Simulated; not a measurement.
Problem. PbF2 (fluorite, Fm-3m) is relaxed with plane-wave PAW PBE. What lattice parameters of the conventional cell result?

Solution. a = 6.001 Å.

Problem. Is it a metal or does it have a gap at this level?

Solution. A gap of 4.42 eV, indirect.

Measured, for comparison: a (Å) 5.940 [temperature not stated; as given in E. Cadelano, G. Cappellini, The European Physical Journal B (2011), arXiv:1107.5962] against 6.001. The calculation is for a static lattice.

Symmetry was held in the PBE relaxation; phonons on a q-mesh show no instability. Scalar-relativistic: spin–orbit coupling is off unless named, which matters more the heavier the elements.

Potentials: the later of the program's two PAW sets.
